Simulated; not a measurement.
V, first-principles data

V:
```cif
data_V
_chemical_formula_sum 'V1'
_space_group_name_H-M_alt 'P 1'
_space_group_IT_number 1
_cell_length_a 2.58236
_cell_length_b 2.58236
_cell_length_c 2.58236
_cell_angle_alpha 109.471
_cell_angle_beta 109.471
_cell_angle_gamma 109.471
loop_
_space_group_symop_operation_xyz
  'x, y, z'
loop_
_atom_site_label
_atom_site_type_symbol
_atom_site_fract_x
_atom_site_fract_y
_atom_site_fract_z
_atom_site_occupancy
V1 V 0.00000 0.00000 0.00000 1
```

Space group Im-3m (No. 229), bcc (W type); conventional cell a = b = c = 2.982 Å, α = β = γ = 90.00°.

Method: the unnamed program at the r²SCAN level (PAW). Geometry: relaxed at this level of theory. Other levels are named where they apply.

Cell and energy:

```
Property             Result
---------------  ----------
Volume per atom    13.26 Å³
Density          6.38 g/cm³
```

Electronic structure:

```
Quantity                                                                   Result
------------------------------------  -------------------------------------------
Electronic character                                            metallic (no gap)
Density of states at the Fermi level  1.7 states/eV per atom (mean over ±0.08 eV)
```

Magnetism:

```
Quantity                                          Result
--------------  ----------------------------------------
Magnetic order  non-magnetic (starting moments vanished)
```

Mechanics:

```
Item                                                                           Value
--------------------------------------------  --------------------------------------
Bulk modulus (Birch–Murnaghan fit)                                           192 GPa
Pressure derivative B′                                                           3.8
Elastic constants (relaxed ions, GPa)               C11 = 279, C12 = 151, C44 = 16.1
Mechanical stability                          stable (all eigenvalues of C positive)
Hill bulk and shear moduli                                          194 and 29.1 GPa
Young's modulus                                                             83.1 GPa
Poisson's ratio                                                                 0.43
Debye temperature from the elastic constants                                   305 K
```

Measured values beside these (the calculation is for a static lattice, so differences also hold thermal and zero-point effects unless the basis says static lattice):

| quantity | measured | r²SCAN | basis and source |
|---|---|---|---|
| a (Å) | 3.021 | 2.982 | static lattice; 0 K; static lattice: zero-point anharmonic expansion removed; as given in Daniel Mejia-Rodriguez, S. B. Trickey, Physical review. B. (2018), arXiv:1807.09216 |
| B₀ (GPa) | 161 | 192 | static lattice; 0 K; corrected for temperature and zero-point phonon effects; as given in H. Levämäki, M. P. J. Punkkinen, K. Kokko et al., Physical Review B (2014), arXiv:1402.3671 |
| C11 (GPa) | 232 | 279 | 0 K or low temperature; 0 K; extrapolated to 0 K; zero-point effects included; as given in Rui Wang, Xiaoxiao Ma, Linfeng Zhang et al., Physical Review Materials (2022), arXiv:2209.12322 |
| C12 (GPa) | 119 | 151 | 0 K or low temperature; 0 K; extrapolated to 0 K; zero-point effects included; as given in Rui Wang, Xiaoxiao Ma, Linfeng Zhang et al., Physical Review Materials (2022), arXiv:2209.12322 |
| C44 (GPa) | 46.0 | 16.1 | 0 K or low temperature; 0 K; extrapolated to 0 K; zero-point effects included; as given in Rui Wang, Xiaoxiao Ma, Linfeng Zhang et al., Physical Review Materials (2022), arXiv:2209.12322 |

The cell was relaxed with r²SCAN under the symmetry of its start. The workflow began spin-polarised and lost its moments. As this level gives no gap, shear constants depend on the k-mesh and smearing (Fermi–Dirac, 0.1 eV here). On the denser mesh and wider smearing of the elastic run this cell carries a stress of 0.4 GPa.

Potentials: the later of the program's two PAW sets.
